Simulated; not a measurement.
AlFe (CsCl type, Pm-3m), the unnamed program at the PBE level (PAW), all energies at zero smearing, with the estimated change up to a 700 eV cutoff added, with one set of potentials and settings (totals compare only within such a set). Cell of 2 atoms (1 Fe, 1 Al): -5018.624 eV.

```json
[
 {"element": "Fe", "reference phase": "Im-3m, 1 atoms in the cell, spin-polarised", "E (eV/atom)": "-4480.4888"},
 {"element": "Al", "reference phase": "Fm-3m, 1 atoms in the cell", "E (eV/atom)": "-537.5049"}
]
```

Formation energy per atom, worked out: (-5018.624 − 1×(-4480.4888) − 1×(-537.5049))/2 = -0.315 eV/atom (-30 kJ per mol of atoms), at 0 K, without zero-point energy or fitted corrections.

Measured, for comparison: ΔH_f (eV/atom) -0.26 [room temperature; 298 K; as given in Amanda Wang, Ryan Kingsbury, Matthew McDermott et al., Scientific Reports (2021), doi:10.1038/s41598-021-94550-5] against -0.32. The calculation is for a static lattice.

Symmetry was held in the PBE relaxation. Magnetic state: ferromagnetic, chosen from 4 collinear starts compared on coarse meshes (ties went to the first, and starts can fall back to one state), not a proven ground state. The references are the lowest solids computed at this level, not always the standard phases.

Potentials: the later of the program's two PAW sets.
